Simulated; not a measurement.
Antifluorite Mg2Ge was calculated with LDA (PAW).

Numerical settings: plane-wave cutoff 520 eV, 10×10×10 k mesh, Fermi–Dirac smearing 0.01 eV, scalar-relativistic PAW data made under PBE.

Response to compression and expansion:

| V (Å³/atom) | P (GPa) | direct gap at Γ (eV) | smallest gap on the k mesh (eV) |
|---|---|---|---|
| 19.461 | 3.95 | 1.524 | 0.038 |
| 19.875 | 2.50 | 1.398 | 0.060 |
| 20.289 | 1.18 | 1.276 | 0.081 |
| 20.703 | 0.00 | 1.159 | 0.100 |
| 21.117 | -1.07 | 1.045 | 0.119 |
| 21.531 | -2.04 | 0.935 | 0.136 |
| 21.945 | -2.91 | 0.828 | 0.153 |

The fundamental gap (0.10 eV at the equilibrium volume, with added k points) lies elsewhere than Γ–Γ.

Measured, for comparison: band gap 0.74 eV (temperature not stated, no zero-point or thermal correction, indirect, Γ–X; as tabulated in Ryu et al. (2019), arXiv:1905.06140).

Spin–orbit coupling is not included; it splits the valence-band top at Γ and so narrows the gaps, which matters most for the small ones under compression.
